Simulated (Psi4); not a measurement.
# wB97X/def2-TZVP run of C2H3F (SMILES C=CF)

Aim: the vertical ionisation energy of C2H3F at wB97X/def2-TZVP, from 2 runs. 

Program for the calculation: Psi4 1.11.

**What was measured.**

NIST CCCBDB quotes, for the gas: dipole moment 1.43 D.

The results are compared with them further down.

## Step 1: The molecule

C2H3F: 6 atoms, total charge 0, spin state singlet. SMILES: `C=CF`. Geometry: relaxed at PBE0-D4/def2-TZVP.

Bond lengths: C1–C2 1.316 Å, C2–F3 1.336 Å, C1–H4 1.082 Å, C1–H5 1.081 Å, C2–H6 1.084 Å. Angles: C1–C2–F3 122.3°, C1–C2–H6 125.7°, F3–C2–H6 112.0°, C2–C1–H4 121.6°, C2–C1–H5 119.2°, H4–C1–H5 119.2°.

## Step 2: Energy and forces at wB97X/def2-TZVP

File c2h3f.xyz:

```xyz
6
C2H3F
C     -0.536200     0.076400    -0.442800
C      0.490000    -0.016300     0.376600
F      0.966200    -1.192400     0.795500
H     -1.043900    -0.803300    -0.816600
H     -0.880200     1.054100    -0.749700
H      1.046100     0.817400     0.790700
```

File calc.py:

```python
import psi4

psi4.set_memory('1600 MB')
psi4.set_num_threads(1)
psi4.core.set_output_file('output.dat', False)

with open('c2h3f.xyz') as f:
    atoms = ''.join(f.readlines()[2:])
geom = psi4.geometry('0 1\n' + atoms + 'symmetry c1\nno_reorient\nno_com')

psi4.set_options({
    'puream': True,
    'e_convergence': 1e-09,
    'd_convergence': 1e-08,
    'scf_type': 'pk',
    'dft_radial_points': 99,
    'dft_spherical_points': 590,
})

e_tot, wfn = psi4.gradient("wb97x/def2-TZVP", return_wfn=True)
psi4.oeprop(wfn, "DIPOLE", "WIBERG_LOWDIN_INDICES", "MULLIKEN_CHARGES", title="WB97X")
print('gradient / Eh bohr^-1')
print(e_tot.np.round(6))
print(f'energy = {wfn.energy():.10f} Eh')
```

Command:

```sh
python calc.py
```

output.dat:

```text
[...]
  Running in c1 symmetry.
[...]
  Nuclear repulsion =   67.793297819280994
[...]
  Multiplicity = 1
[...]
  Nalpha       = 12
  Nbeta        = 12
[...]
    Number of basis functions: 111
[...]
   @RKS iter   1:  -177.74088232261533   -5.42074e-01   4.47718e-03 ADIIS/DIIS
[...]
   @RKS iter  11:  -177.85389900015889   -1.19371e-11   4.77320e-09 DIIS
[...]
    Orbital Energies [Eh]
    ---------------------
    Doubly Occupied:
       1A    -24.751069     2A    -10.343985     3A    -10.257330
       4A     -1.354512     5A     -0.905272     6A     -0.732736
       7A     -0.650000     8A     -0.600376     9A     -0.581960
      10A     -0.520175    11A     -0.485622    12A     -0.373527
[...]
  @RKS Final Energy:  -177.85389900015889
   => Energetics <=
    Nuclear Repulsion Energy =             67.7932978192809941
    One-Electron Energy =                -377.6511163638857624
    Two-Electron Energy =                 147.7989409471985596
    DFT Exchange-Correlation Energy =     -15.7950214027526972
    Empirical Dispersion Energy =           0.0000000000000000
    VV10 Nonlocal Energy =                  0.0000000000000000
    Total Energy =                       -177.8538990001588900
[...]
  -Total Gradient:
     Atom            X                  Y                   Z
    ------   -----------------  -----------------  -----------------
       1       -0.001245167449     0.000058049883    -0.000993355571
       2        0.002950996946    -0.004221784034     0.002472109762
       3       -0.001354759472     0.003761175267    -0.001201358257
       4       -0.000302531399    -0.000124441024    -0.000231651772
       5       -0.000146962947     0.000305910123    -0.000126341427
       6        0.000081652121     0.000226663362     0.000067055894
[...]
 Multipole Moments:
 ------------------------------------------------------------------------------------
     Multipole            Electronic (a.u.)      Nuclear  (a.u.)        Total (a.u.)
 ------------------------------------------------------------------------------------
 L = 1.  Multiply by 2.5417464519 to convert [e a0] to [Debye]
 Dipole X            :        -14.4072151           14.2496688           -0.1575463
 Dipole Y            :         18.0747080          -17.5797442            0.4949638
 Dipole Z            :        -11.4553245           11.3132234           -0.1421011
 Magnitude           :                                                    0.5385190
[...]
  Mulliken Charges: (a.u.)
   Center  Symbol    Alpha    Beta     Spin     Total
       1     C     3.15899  3.15899  0.00000 -0.31797
       2     C     2.94544  2.94544  0.00000  0.10912
       3     F     4.59927  4.59927  0.00000 -0.19854
       4     H     0.42644  0.42644  0.00000  0.14711
       5     H     0.43120  0.43120  0.00000  0.13761
       6     H     0.43867  0.43867  0.00000  0.12267
   Total alpha = 12.00000, Total beta = 12.00000, Total charge = -0.00000
  Wiberg Bond Indices using Orthogonal Lowdin Orbitals:
[...]
```

The script printed:

```text
gradient / Eh bohr^-1
[[-1.245e-03  5.800e-05 -9.930e-04]
 [ 2.951e-03 -4.222e-03  2.472e-03]
 [-1.355e-03  3.761e-03 -1.201e-03]
 [-3.030e-04 -1.240e-04 -2.320e-04]
 [-1.470e-04  3.060e-04 -1.260e-04]
 [ 8.200e-05  2.270e-04  6.700e-05]]
energy = -177.8538990002 Eh
```

Run time: 31 s. Hardware: 1 thread of Intel Xeon 6975P-C (Granite Rapids), shared host; peak memory 0.76 GiB.

## Step 3: The doublet cation at the same level

c2h3f.xyz is that of step 2.

File calc.py:

```python
import psi4

psi4.set_memory('1600 MB')
psi4.set_num_threads(1)
psi4.core.set_output_file('run.log', False)

with open('c2h3f.xyz') as f:
    atoms = ''.join(f.readlines()[2:])
molecule = psi4.geometry('1 2\n' + atoms + 'symmetry c1')

options = {'reference': 'uks', 'puream': True, 'e_convergence': 1e-09, 'd_convergence': 1e-08, 'scf_type': 'pk', 'dft_radial_points': 99, 'dft_spherical_points': 590, 'maxiter': 100}
psi4.set_options(options)

energy_value, wavefunction = psi4.gradient('wb97x/def2-TZVP', return_wfn=True)
print('gradient / Eh bohr^-1')
print(energy_value.np.round(6))
print(f'energy = {wavefunction.energy():.10f} Eh')
for k, v in sorted(psi4.core.scalar_variables().items()):
    print(f'{k:45s} {v:18.10f}')
```

Command:

```sh
python calc.py
```

run.log, cut to the lines that bear on the results:

```text
[...]
  Running in c1 symmetry.
[...]
  Nuclear repulsion =   67.793297819280994
[...]
  Multiplicity = 2
[...]
  Nalpha       = 12
  Nbeta        = 11
[...]
    Number of basis functions: 111
[...]
   @UKS iter   1:  -177.42420992484887   -2.25402e-01   2.63337e-03 ADIIS/DIIS
[...]
   @UKS iter  13:  -177.47275996433589   -5.76961e-12   5.02745e-09 DIIS
[...]
   @S^2 Observed:                7.530303033E-01
[...]
  @UKS Final Energy:  -177.47275996433589
   => Energetics <=
    Nuclear Repulsion Energy =             67.7932978192809941
    One-Electron Energy =                -370.1851236106778060
    Two-Electron Energy =                 140.5539309335179325
    DFT Exchange-Correlation Energy =     -15.6348651064570223
    Empirical Dispersion Energy =           0.0000000000000000
    VV10 Nonlocal Energy =                  0.0000000000000000
    Total Energy =                       -177.4727599643358928
[...]
 Multipole Moments:
 ------------------------------------------------------------------------------------
     Multipole            Electronic (a.u.)      Nuclear  (a.u.)        Total (a.u.)
 ------------------------------------------------------------------------------------
 L = 1.  Multiply by 2.5417464519 to convert [e a0] to [Debye]
 Dipole X            :          1.5985372           -2.4216048           -0.8230676
 Dipole Y            :         -1.7638436            2.9732680            1.2094244
 Dipole Z            :          1.3314459           -2.0273148           -0.6958689
 Magnitude           :                                                    1.6199942
[...]
  -Total Gradient:
     Atom            X                  Y                   Z
    ------   -----------------  -----------------  -----------------
       1        0.066356912740     0.003203993836     0.052672444409
       2       -0.094651257354     0.046884631241    -0.076905816436
       3        0.026920656225    -0.047717755715     0.023047624659
       4        0.001950323843     0.002995036842     0.001451294302
       5        0.001328925315    -0.003307084242     0.001171936894
       6       -0.001923769399    -0.002053663730    -0.001452149500
[...]
```

Standard output:

```text
gradient / Eh bohr^-1
[[ 0.066357  0.003204  0.052672]
 [-0.094651  0.046885 -0.076906]
 [ 0.026921 -0.047718  0.023048]
 [ 0.00195   0.002995  0.001451]
 [ 0.001329 -0.003307  0.001172]
 [-0.001924 -0.002054 -0.001452]]
energy = -177.4727599643 Eh
CURRENT ENERGY                                   -177.4727599643
CURRENT REFERENCE ENERGY                         -177.4727599643
DD SOLVATION ENERGY                                 0.0000000000
DFT FUNCTIONAL TOTAL ENERGY                      -177.4727599643
DFT TOTAL ENERGY                                 -177.4727599643
DFT VV10 ENERGY                                     0.0000000000
DFT XC ENERGY                                     -15.6348651065
GRID ELECTRONS ALPHA                               11.9999999836
GRID ELECTRONS BETA                                10.9999999812
GRID ELECTRONS TOTAL                               22.9999999648
NUCLEAR REPULSION ENERGY                           67.7932978193
ONE-ELECTRON ENERGY                              -370.1851236107
PCM POLARIZATION ENERGY                             0.0000000000
PE ENERGY                                           0.0000000000
SCF ITERATION ENERGY                             -177.4727599643
SCF ITERATIONS                                     13.0000000000
SCF TOTAL ENERGY                                 -177.4727599643
TWO-ELECTRON ENERGY                               140.5539309335
XC GRID RADIAL POINTS                              99.0000000000
XC GRID SPHERICAL POINTS                          590.0000000000
XC GRID TOTAL POINTS                           335941.0000000000
```

Wall time 41 s (1 thread of Intel Xeon 6975P-C (Granite Rapids), shared host); peak memory 0.77 GiB.

## Step 4: Summary of results

Level: wB97X/def2-TZVP.

| quantity | value |
| --- | --- |
| singlet C2H3F: total energy | -177.85390 Eh |
| singlet C2H3F: dipole moment | 1.37 D |
| singlet C2H3F: HOMO energy | -10.16 eV |
| singlet C2H3F: LUMO energy | 2.53 eV |
| singlet C2H3F: HOMO–LUMO gap | 12.70 eV |
| singlet C2H3F: largest force on an atom | 0.294 eV/Å |
| doublet cation: total energy | -177.47276 Eh |
| doublet cation: HOMO energy (highest over α and β) | -19.59 eV |
| doublet cation: LUMO energy (lowest over α and β) | -10.62 eV |
| doublet cation: ⟨S²⟩ | 0.753 |
| doublet cation: largest force on an atom | 6.719 eV/Å |
| vertical ionisation energy (to the doublet cation) | 10.371 eV |

Removing an electron at fixed nuclei costs 10.37 eV (239 kcal/mol). The largest force (singlet C2H3F) is 0.29 eV/Å: the shape isn't a stationary point for this species at this level. The negative HOMO energy of the first species, 10.16 eV, lies 0.21 eV below that difference. At wB97X/def2-TZVP: The measured dipole moment is 1.43 D (NIST CCCBDB); the computed value is 0.06 D (4 %) too low.
